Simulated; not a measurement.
**CH₆Si (singlet): one geometry, many settings at distance C1–H5 along a hydrogen transfer = 1.013 Å**

What do other methods and options give for CH₆Si (singlet) at this geometry, and how long do they take?

The runs use an electronic-structure code, Gaussian basis; the settings change from run to run.

2 further runs of the same task are left out: 2 that didn't finish.

## (1) The geometry

The geometry derives from fragments relaxed apart (PBE0/def2-TZVP) and kept rigid, so it is no stationary point. A hydrogen atom is moved between rigid fragments.

8 atoms, charge 0, spin multiplicity 1.

Atoms are counted from 1 here; the program's logs count them from 0.

Bond lengths: C1–H2 1.090 Å, C1–H3 1.090 Å, C1–H4 1.090 Å, C1–H5 1.013 Å, Si6–H7 1.526 Å, Si6–H8 1.526 Å. Angles: H2–C1–H3 109.5°, H2–C1–H4 109.5°, H2–C1–H5 109.5°, H3–C1–H4 109.5°, H3–C1–H5 109.5°, H4–C1–H5 109.5°, H7–Si6–H8 91.2°.

## (2) BCCD on RHF/6-31G

The input, in.yaml:

```yaml
crystal:
  periodic: [false, false, false]
  atoms:
    - {symbol: C, position_ang: [-1.922722, 0.038195, -0.000001]}
    - {symbol: H, position_ang: [-2.285928, 1.065495, 0.000000]}
    - {symbol: H, position_ang: [-2.285928, -0.475456, 0.889668]}
    - {symbol: H, position_ang: [-2.285927, -0.475456, -0.889669]}
    - {symbol: H, position_ang: [-0.909722, 0.038195, 0.000000]}
    - {symbol: Si, position_ang: [0.986278, 0.038195, 0.000000]}
    - {symbol: H, position_ang: [1.598458, -0.836090, 1.090013]}
    - {symbol: H, position_ang: [1.598459, -0.836089, -1.090012]}
basis:
  gaussian: {orbitals: 6-31G, point_charges: [{charge: -0.50, position_ang: [4.623, 0.428, -0.331]}]}
magnetization: {spin_polarized: false}
correlation: {method: bccd, electrons: all}
accuracy: high
scf: {omitted_lower_state_checks: [cluster_reference]}
```

Run with:

```
$ dft run in.yaml --threads 1 --pin off --events-out ev --progress --plain --max-ram 2393MiB
```

What it wrote (excerpt; [...] marks lines left out):

```text
Functional definition: HF
  name "HF"
  cite "Fock, Z. Phys. 61, 126 (1930) doi:10.1007/BF01340294"
  parent pbe
[...]
832 factors; integrals over basis functions are off by at most 3.5e-9 eV
[...]
mean field -8983.01359674 eV, -330.1196607750 hartree, gradient 1.7e-8 eV, S^2 0.000000; 0 other end points of the search recorded, 0 dependent functions left out; unrestricted orbitals would lower it
reference -8983.01359674 eV, -330.1196607750 hartree; 13, 13 occupied and 21, 21 virtual orbitals, 832 factors
second order -4.17102578 eV of doubles, -0.00000000 eV of singles
cycle   1  -4.84396998 eV  change   -6.7e-1 eV  update   6.8e-2
[...]
cycle  22  -5.17202650 eV  change  -4.2e-10 eV  update   2.7e-9
Total energy: -8988.18562324 eV, -330.3097292431 hartree
Checks for a lower state left out: cluster_reference
```

It took 2 s on 1 thread of Intel Xeon Platinum 8259CL at 2.50GHz, shared host.

From the report: correlation -5.1720 eV; largest double amplitude 0.09.

## (3) MP2 on RHF/6-31G*

in.yaml, as its differences from that of step 2:

```diff
@@ -12,6 +12,5 @@
 basis:
-  gaussian: {orbitals: 6-31G, point_charges: [{charge: -0.50, position_ang: [4.623, 0.428, -0.331]}]}
+  gaussian: {orbitals: "6-31G*"}
 magnetization: {spin_polarized: false}
-correlation: {method: bccd, electrons: all}
-accuracy: high
-scf: {omitted_lower_state_checks: [cluster_reference]}
+correlation: {method: mp2, electrons: all}
+output: {forces: true}
```

Same command.

What it wrote (excerpt; [...] marks lines left out):

```text
Functional definition: HF
  name "HF"
  cite "Fock, Z. Phys. 61, 126 (1930) doi:10.1007/BF01340294"
  parent pbe
[...]
499 factors; integrals over basis functions are off by at most 6.1e-4 eV
[...]
mean field -8984.09885837 eV, -330.1595434040 hartree, gradient 4.3e-6 eV, S^2 0.000000; 0 other end points of the search recorded, 0 dependent functions left out; unrestricted orbitals would lower it
[...]
reference -8984.09885837 eV, -330.1595434040 hartree; 13, 13 occupied and 33, 33 virtual orbitals, 499 factors
second order -6.19662135 eV of doubles, -0.00000000 eV of singles
[...]
Total energy: -8990.29547971 eV, -330.3872650382 hartree
Atom 0 at    -1.922722     0.038195    -0.000001 Å, force    -4.314348    -0.541623    -0.000000 eV/Å
Atom 1 at    -2.285928     1.065495     0.000000 Å, force     0.230169     0.046254     0.000000 eV/Å
Atom 2 at    -2.285928    -0.475456     0.889668 Å, force    -0.074329    -0.032660     0.029347 eV/Å
Atom 3 at    -2.285927    -0.475456    -0.889669 Å, force    -0.074329    -0.032660    -0.029347 eV/Å
Atom 4 at    -0.909722     0.038195     0.000000 Å, force     2.642196     0.158944     0.000000 eV/Å
Atom 5 at     0.986278     0.038195     0.000000 Å, force     2.478279     0.806444    -0.000000 eV/Å
Atom 6 at     1.598458    -0.836090     1.090013 Å, force    -0.443818    -0.202350     0.034593 eV/Å
Atom 7 at     1.598459    -0.836089    -1.090012 Å, force    -0.443818    -0.202350    -0.034593 eV/Å
Dipole moment:    -0.245052    -0.105079    -0.000000 e Å
```

It took 1.4 s on 1 thread of Intel Xeon Platinum 8259CL at 2.50GHz, shared host.

## (4) CCSD on RHF/cc-pVDZ

in.yaml, as its differences from that of step 3:

```diff
@@ -12,5 +12,6 @@
 basis:
-  gaussian: {orbitals: "6-31G*"}
+  gaussian: {orbitals: cc-pVDZ}
 magnetization: {spin_polarized: false}
-correlation: {method: mp2, electrons: all}
+correlation: {method: ccsd, electrons: all, diis_vectors: 2}
+scf: {omitted_lower_state_checks: [cluster_reference]}
 output: {forces: true}
```

Same command.

What it wrote (excerpt; [...] marks lines left out):

```text
Functional definition: HF
  name "HF"
  cite "Fock, Z. Phys. 61, 126 (1930) doi:10.1007/BF01340294"
  parent pbe
[...]
572 factors; integrals over basis functions are off by at most 1.2e-3 eV
[...]
mean field -8984.69756866 eV, -330.1815456016 hartree, gradient 5.0e-6 eV, S^2 0.000000; 0 other end points of the search recorded, 0 dependent functions left out; unrestricted orbitals would lower it
reference -8984.69756866 eV, -330.1815456016 hartree; 13, 13 occupied and 49, 49 virtual orbitals, 572 factors
second order -7.28193508 eV of doubles, -0.00000000 eV of singles
cycle   1  -8.22404994 eV  change   -9.4e-1 eV  update   7.3e-2
[...]
cycle  18  -8.59582863 eV  change   -8.6e-7 eV  update   2.9e-6
[...]
Total energy: -8993.29339730 eV, -330.4974364774 hartree
Atom 0 at    -1.922722     0.038195    -0.000001 Å, force    -4.443238    -0.501599     0.000000 eV/Å
Atom 1 at    -2.285928     1.065495     0.000000 Å, force     0.075477     0.423500    -0.000000 eV/Å
Atom 2 at    -2.285928    -0.475456     0.889668 Å, force    -0.192857    -0.218126     0.357919 eV/Å
Atom 3 at    -2.285927    -0.475456    -0.889669 Å, force    -0.192857    -0.218126    -0.357919 eV/Å
Atom 4 at    -0.909722     0.038195     0.000000 Å, force     3.169054     0.123182    -0.000000 eV/Å
Atom 5 at     0.986278     0.038195     0.000000 Å, force     2.272067     1.028999     0.000000 eV/Å
Atom 6 at     1.598458    -0.836090     1.090013 Å, force    -0.343822    -0.318915     0.159827 eV/Å
Atom 7 at     1.598459    -0.836089    -1.090012 Å, force    -0.343822    -0.318915    -0.159827 eV/Å
Dipole moment:    -0.262217    -0.049185     0.000000 e Å
Checks for a lower state left out: cluster_reference
```

It took 6.5 s on 1 thread of Intel Xeon Platinum 8259CL at 2.50GHz, shared host.

From the report: correlation -8.5958 eV; T1 0.008; largest double amplitude 0.08.

## (5) CCSD/cc-pVDZ

in.yaml, as its differences from that of step 4:

```diff
@@ -13,5 +13,4 @@
   gaussian: {orbitals: cc-pVDZ}
-magnetization: {spin_polarized: false}
-correlation: {method: ccsd, electrons: all, diis_vectors: 2}
-scf: {omitted_lower_state_checks: [cluster_reference]}
-output: {forces: true}
+magnetization: {spin_polarized: true, initial_magnetization: 0}
+hamiltonian: {xc: {name: r2SCAN}}
+correlation: {method: ccsd, electrons: outside_noble_gas}
```

Launched as before.

What it wrote (excerpt; [...] marks lines left out):

```text
Functional definition: r2SCAN
  name "r2SCAN"
  cite "Furness, Kaplan, Ning, Perdew & Sun, J. Phys. Chem. Lett. 11, 8208 (2020) doi:10.1021/acs.jpclett.0c02405"
  cite "Furness, Kaplan, Ning, Perdew & Sun, J. Phys. Chem. Lett. 11, 9248 (2020) doi:10.1021/acs.jpclett.0c03077"
  parent r2scan
[...]
572 factors; integrals over basis functions are off by at most 1.2e-3 eV
[...]
mean field -9007.81342055 eV, -331.0310374899 hartree, gradient 2.7e-6 eV, S^2 0.000000; 2 other end points of the search recorded, 0 dependent functions left out
6 core orbitals not correlated: weight in the atoms' cores, before any rotation towards them, 1.000 or more for the frozen orbitals, at most 0.000 for the correlated occupied ones
reference -8984.32480741 eV, -330.1678468783 hartree; 7, 7 occupied and 49, 49 virtual orbitals, 572 factors
second order -7.26935783 eV of doubles, -0.24684346 eV of singles
cycle   1  -8.31223554 eV  change   -8.0e-1 eV  update   6.9e-2
[...]
cycle  11  -8.65682381 eV  change   -8.1e-6 eV  update   1.2e-5
Total energy: -8992.98163123 eV, -330.4859792857 hartree
```

It took 10 s on 1 thread of Intel Xeon Platinum 8259CL at 2.50GHz, shared host.

From the report: ⟨S²⟩ of the determinant 0.000 (pure singlet: 0.00); correlation -8.6568 eV; T1 0.015; largest double amplitude 0.08. The orbitals are Kohn-Sham ones, so correlation energy and T1 don't compare with those on Hartree-Fock orbitals.

## (6) The runs in one table

```csv
level,correlated,functions,energy (eV),time
BCCD on RHF/6-31G (beside a point charge),all,34,-8988.1856,2 s
MP2 on RHF/6-31G*,all,46,-8990.2955,1.4 s
CCSD on RHF/cc-pVDZ,all,62,-8993.2934,6.5 s
CCSD/cc-pVDZ (on r2SCAN orbitals),outside noble gas,62,-8992.9816,10 s
```

## (7) What came out

| quantity | value |
| --- | --- |
| runs | 4 |
| quickest | MP2 on RHF/6-31G*, 1.4 s |
| slowest | CCSD/cc-pVDZ (on r2SCAN orbitals), 10 s |

Total energies in different bases, with other cores or another treatment of relativity can't be set against each other. CCSD/cc-pVDZ (on r2SCAN orbitals) took 7 times as long as MP2 on RHF/6-31G*; the jobs differ in more than the method.
